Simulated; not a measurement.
Formation enthalpy of some layered and molecular crystals

Method: r²SCAN+rVV10 (PAW). References are measured values at room or unstated temperature, uncorrected, so that the deviations hold thermal and zero-point effects besides the level's error.

Values in eV/atom.

```json
[
 {"solid": "1T (CdI2-type) MgI₂", "reference": "-1.268", "r²SCAN+rVV10": "-1.222", "deviation (eV/atom)": "+0.046"},
 {"solid": "1T (CdI2-type) ZrS₂", "reference": "-1.96", "r²SCAN+rVV10": "-1.801", "deviation (eV/atom)": "+0.159"},
 {"solid": "litharge PbO", "reference": "-1.137", "r²SCAN+rVV10": "-1.270", "deviation (eV/atom)": "-0.133"},
 {"solid": "tetradymite Bi₂Se₃", "reference": "-0.291†", "r²SCAN+rVV10": "-0.439", "deviation (eV/atom)": "-0.148"},
 {"solid": "1T (CdI2-type) SnSe₂", "reference": "-0.43", "r²SCAN+rVV10": "-0.467", "deviation (eV/atom)": "-0.037"},
 {"solid": "KHCO₃ (P2₁/c, No. 14)", "reference": "-1.664†", "r²SCAN+rVV10": "-1.664", "deviation (eV/atom)": "0.000"}
]
```

Over these 6 solids the mean deviation is -0.019 eV/atom, the mean absolute deviation 0.087 eV/atom (median 0.090 eV/atom), and the worst case 1T (CdI2-type) ZrS2 at +0.159 eV/atom; the value is below the reference in 3 of 6 cases.

Spin–orbit coupling is left out, also for the solids with elements from indium on (1T (CdI2-type) MgI2, litharge PbO, tetradymite Bi2Se3, 1T (CdI2-type) SnSe2); its size isn't shown.

† marks references with one source in our tables, § those from which another value on file, of any temperature, differs by over 15 %.

Differences are worked out from the printed values.

The solid named is at each level's own relaxed cell; a reference phase can be a single point on another level's cell. Caveats: the relaxation could not lower the start's symmetry, so the cell can be a saddle point above a distorted one (KHCO3). The program's density-functional and Hartree–Fock values are scalar-relativistic unless marked +SOC, with PAW data made under PBE.

Not in this set, of the layered and molecular crystals with a reference value in our tables and a result at some level: 14 for no value at r²SCAN+rVV10 (not run, a failed fit, an unstable or unbound cell, or a value held back for tests); 2 for a doubt noted on the run at r²SCAN+rVV10 (hexagonal BN, 1T (CdI2-type) CoBr2); 2 for a reference of another kind, counted apart (NaHCO3 (P2₁/c, No. 14), litharge SnO); 1 for sources at odds (2H MoS2); 1 for a run that failed a test (r²SCAN+rVV10) (2H WS2). These can be a level's worst cases. At least 3 more with a reference value are held back for tests.

References as tabulated in Wang et al. (2021), doi:10.1038/s41598-021-94550-5; Zhang et al. (2018), doi:10.1038/s41524-018-0065-z; Friedrich et al. (2018), arXiv:1811.08952; the CRC Handbook.

The program is a first-principles code.
